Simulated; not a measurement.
For rock-salt SrTe, PBE+SOC (plane waves, PAW) gives:

* **lattice parameter a**: 6.719 Å
* **bulk modulus B0**: 32.3 GPa
* **band gap at the measured cell**: 1.42 eV

### Question
What does PBE0 (PAW) give for the same quantities?

### Answer

- lattice constant a: 6.694 Å (shrinks by 0.4 %)
- bulk modulus: 34.5 GPa (rises by 6.8 %)
- band gap at the measured cell: 3.06 eV (rises by 1.64 eV)

For comparison: lattice constant a 6.659 Å (measured, temperature not stated, no zero-point or thermal correction, our sources range from 6.640 to 6.659; as tabulated in Roshan et al. (2021), arXiv:2110.13857); bulk modulus 39.5 GPa (measured, temperature not stated, no zero-point or thermal correction; as tabulated in Roshan et al. (2021), arXiv:2110.13857).

Changes are worked out from the printed values.

Unless a cell is named, each level is at its own relaxed cell (PBE+SOC 37.91, PBE0 37.50 Å³/atom).

Spin–orbit coupling is included only where a level's name says +SOC; with heavier elements it mostly lowers gaps and can invert bands. Density-functional gaps are differences of (generalised) Kohn–Sham levels.

The program's density-functional and Hartree–Fock values are scalar-relativistic unless marked +SOC, with PAW data made under PBE.
